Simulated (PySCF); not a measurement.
Level of theory: PBE-D3(BJ)/def2-TZVP in PySCF.

```python
import json, numpy as np
from pyscf import gto, dft
from fastk import lowrank_exchange
atoms = """
C     -0.962478    -0.052908     0.069104
C      0.483646     0.295702    -0.153233
O      0.907303     1.328410    -0.628662
O      1.305955    -0.716748     0.253777
H     -1.216806    -0.968905    -0.482209
H     -1.139925    -0.256280     1.134383
H     -1.594409     0.774600    -0.265635
H      2.216712    -0.403872     0.072475
"""
def scf(charge, spin, dm0=None):
    mol = gto.M(atom=atoms, basis='def2-tzvp', ecp={}, charge=charge, spin=spin, verbose=4, max_memory=5040)
    mf = dft.KS(mol, xc='pbe').density_fit(auxbasis="def2-universal-jkfit")
    mf.disp = 'd3bj'
    mf.grids.level = 3
    mf.conv_tol = 1e-8
    mf.max_cycle = 60
    mf.kernel(dm0)
    if not mf.converged:
        mf = mf.newton().run(mf.mo_coeff, mf.mo_occ).undo_soscf()
    return mf
mf = scf(0, 0)
lowrank_exchange(mf)  # same exchange matrices as the stock routine, built faster for response steps
e, occ = np.ravel(mf.mo_energy), np.ravel(mf.mo_occ)
ev = 27.211386245988
occupied, empty = np.sort(e[occ > 0]) * ev, np.sort(e[occ == 0]) * ev
print("highest occupied levels (eV):", np.round(occupied[-6:], 3))
print("lowest empty levels (eV):", np.round(empty[:6], 3))
res = dict(converged=bool(mf.converged), energy=mf.e_tot, dispersion=float(mf.get_dispersion()) if mf.do_disp() else 0.0, nlc=bool(mf.do_nlc()), nao=mf.mol.nao, cycles=mf.cycles,
           occupied=occupied[-8:].tolist(), empty=empty[:8].tolist(), dipole=mf.dip_moment().tolist(), s2=float(mf.spin_square()[0]),
           mulliken=mf.mulliken_pop(verbose=3)[1].tolist(), meta_lowdin=mf.mulliken_meta(verbose=3)[1].tolist())
mf.grids = dft.gen_grid.Grids(mf.mol).set(level=1).build()  # coarser grid for the response steps
for singlet, n in ((True, 6), (False, 3)):
    td = mf.TDA(); td.singlet = singlet; td.nstates = n; td.conv_tol = 1e-4; td.kernel(); td.analyze(verbose=3)
    res["singlets" if singlet else "triplets"] = dict(e=(td.e * ev).tolist(), converged=np.ravel(td.converged).tolist(), f=td.oscillator_strength().tolist() if singlet else None)
json.dump(res, open("result.json", "w"))
```

Output (fastk is a local helper that only speeds up exchange builds; the second block of atomic charges is the meta-Löwdin one):

```
nuclear repulsion = 120.470726063518
number of shells = 60
number of NR pGTOs = 216
number of NR cGTOs = 148
basis = def2-tzvp
ecp = {}

******** <class 'pyscf.df.df_jk.DFRKS'> ********
method = DFRKS
initial guess = minao
damping factor = 0
level_shift factor = 0
DIIS = <class 'pyscf.scf.diis.CDIIS'>
diis_start_cycle = 1
diis_space = 8
diis_damp = 0
SCF conv_tol = 1e-08
SCF conv_tol_grad = None
SCF max_cycles = 60
direct_scf = False
XC library pyscf.dft.libxc version 7.1.2
    S. Lehtola, C. Steigemann, M. J. T. Oliveira, and M. A. L. Marques,  SoftwareX 7, 1–5 (2018)
XC functionals = pbe
    J. P. Perdew, K. Burke, and M. Ernzerhof,  Phys. Rev. Lett. 77, 3865 (1996)
    J. P. Perdew, K. Burke, and M. Ernzerhof,  Phys. Rev. Lett. 78, 1396 (1997)
    J. P. Perdew, K. Burke, and M. Ernzerhof,  Phys. Rev. Lett. 77, 3865 (1996)
    J. P. Perdew, K. Burke, and M. Ernzerhof,  Phys. Rev. Lett. 78, 1396 (1997)
radial grids:
    Treutler-Ahlrichs [JCP 102, 346 (1995); DOI:10.1063/1.469408] (M4) radial grids

becke partition: Becke, JCP 88, 2547 (1988); DOI:10.1063/1.454033
grids dens level: 3
symmetrized grids: False
small_rho_cutoff = 0
Initial guess from minao.
tot grids = 95632
Calc dispersion correction with DFTD3.
Parameters: xc=pbe, version=d3bj, atm=False
init E= -229.265135893975
  HOMO = -0.364188844290769  LUMO = -0.0897339206984391  gap/eV = 7.46830
cycle= 1 E= -228.73086173256  delta_E= 0.534  |g|= 1.05  |ddm|= 2.13
  HOMO = -0.0607236379258289  LUMO = 0.0239412548311719  gap/eV = 2.30385
cycle= 2 E= -227.777718382001  delta_E= 0.953  |g|= 2.39  |ddm|= 3.98
  HOMO = -0.252872673289213  LUMO = -0.0282328529146696  gap/eV = 6.11276
cycle= 3 E= -228.854895220719  delta_E= -1.08  |g|= 0.623  |ddm|= 3.55
  HOMO = -0.238443132733753  LUMO = -0.0367438939621003  gap/eV = 5.48852
cycle= 4 E= -228.928357610164  delta_E= -0.0735  |g|= 0.146  |ddm|= 0.44
  HOMO = -0.242383913292805  LUMO = -0.0457190982466038  gap/eV = 5.35152
cycle= 5 E= -228.930682164248  delta_E= -0.00232  |g|= 0.0761  |ddm|= 0.107
  HOMO = -0.23698027480258  LUMO = -0.039590990496805  gap/eV = 5.37124
cycle= 6 E= -228.931997616708  delta_E= -0.00132  |g|= 0.0112  |ddm|= 0.0577
  HOMO = -0.237387569245566  LUMO = -0.0393478043722588  gap/eV = 5.38894
cycle= 7 E= -228.932025326803  delta_E= -2.77e-05  |g|= 0.0023  |ddm|= 0.00877
  HOMO = -0.237769600694801  LUMO = -0.0397224616871981  gap/eV = 5.38914
cycle= 8 E= -228.932026333443  delta_E= -1.01e-06  |g|= 0.000868  |ddm|= 0.00316
  HOMO = -0.237681363385953  LUMO = -0.0396226751560498  gap/eV = 5.38945
cycle= 9 E= -228.932026505897  delta_E= -1.72e-07  |g|= 0.000102  |ddm|= 0.000807
  HOMO = -0.237686644459679  LUMO = -0.0396277787116723  gap/eV = 5.38946
cycle= 10 E= -228.932026508278  delta_E= -2.38e-09  |g|= 2.21e-05  |ddm|= 9.87e-05
  HOMO = -0.237687642831336  LUMO = -0.0396265480861544  gap/eV = 5.38952
Extra cycle  E= -228.932026508085  delta_E= 1.93e-10  |g|= 4.01e-05  |ddm|= 3.65e-05
converged SCF energy = -228.932026508085
highest occupied levels (eV): [-11.543 -10.046  -9.561  -9.54   -7.779  -6.468]
lowest empty levels (eV): [-1.078  0.156  0.995  2.299  2.513  3.099]
Calc dispersion correction with DFTD3.
Parameters: xc=pbe, version=d3bj, atm=False
Dipole moment(X, Y, Z, Debye): -0.49998, -1.44589,  0.66104
 ** Mulliken atomic charges  **
charge of    0C =     -0.34421
charge of    1C =      0.21942
charge of    2O =     -0.27610
charge of    3O =     -0.32789
charge of    4H =      0.13866
charge of    5H =      0.13866
charge of    6H =      0.14041
charge of    7H =      0.31106
 ** Mulliken atomic charges  **
charge of    0C =     -0.39733
charge of    1C =      0.49434
charge of    2O =     -0.43347
charge of    3O =     -0.45188
charge of    4H =      0.14797
charge of    5H =      0.14796
charge of    6H =      0.14427
charge of    7H =      0.34814
tot grids = 30608

******** <class 'pyscf.tdscf.rks.TDA'> for <class 'pyscf.df.df_jk.DFRKS'> ********
nstates = 6 singlet
deg_eia_thresh = 1.000e-03
wfnsym = None
conv_tol = 0.0001
eigh lindep = 1e-12
eigh level_shift = 0
eigh max_cycle = 100

Excitation energies (eV)
[5.61302579 6.72569987 7.50388473 8.01717136 8.50159134 8.77290659]

** Singlet excitation energies and oscillator strengths **
Excited State   1:      5.61303 eV    220.89 nm  f=0.0011
Excited State   2:      6.72570 eV    184.34 nm  f=0.0552
Excited State   3:      7.50388 eV    165.23 nm  f=0.0006
Excited State   4:      8.01717 eV    154.65 nm  f=0.0018
Excited State   5:      8.50159 eV    145.84 nm  f=0.1391
Excited State   6:      8.77291 eV    141.33 nm  f=0.0003

******** <class 'pyscf.tdscf.rks.TDA'> for <class 'pyscf.df.df_jk.DFRKS'> ********
nstates = 3 triplet
deg_eia_thresh = 1.000e-03
wfnsym = None
conv_tol = 0.0001
eigh lindep = 1e-12
eigh level_shift = 0
eigh max_cycle = 100

Excitation energies (eV)
[5.05304156 5.97725196 6.5167472 ]

** Triplet excitation energies and oscillator strengths **
Excited State   1:      5.05304 eV    245.37 nm  f=0.0000
Excited State   2:      5.97725 eV    207.43 nm  f=0.0000
Excited State   3:      6.51675 eV    190.25 nm  f=0.0000
```

Cost: roughly 50 core-seconds.
